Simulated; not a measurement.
HfN (rock salt, Fm-3m), DFT-PBEsol with PAW potentials, all energies at zero smearing, with the estimated change up to a 700 eV cutoff added, with one set of potentials and settings (totals compare only within such a set). Cell of 2 atoms (1 Hf, 1 N): -15981.028 eV.

```tsv
element	reference phase	E (eV/atom)
Hf	P6_3/mmc, 2 atoms in the cell	-15598.8041
N	Pa-3, 8 atoms in the cell	-378.4910
```

Formation energy per atom, worked out: (-15981.028 − 1×(-15598.8041) − 1×(-378.4910))/2 = -1.866 eV/atom (-180 kJ per mol of atoms), at 0 K, without zero-point energy or fitted corrections.

Measured, for comparison: ΔH_f (eV/atom) -1.94 [room temperature; 298 K; as given in Rico Friedrich, Stefano Curtarolo, The Journal of Chemical Physics (2024), arXiv:2310.18187] against -1.87. The calculation is for a static lattice.

The cell was relaxed with PBEsol under the symmetry of its start; of distortions, only those at the zone centre were tested. The run is not spin-polarised. The references are the lowest solids computed at this level, not always the standard phases (solids in place of the gases). Spin–orbit coupling is left out wherever it is not named.

Potentials: the earlier of the program's two PAW sets. The files were generated under PBE; for other functionals the program regenerates the frozen cores, and for LDA and PBEsol the local potential too.
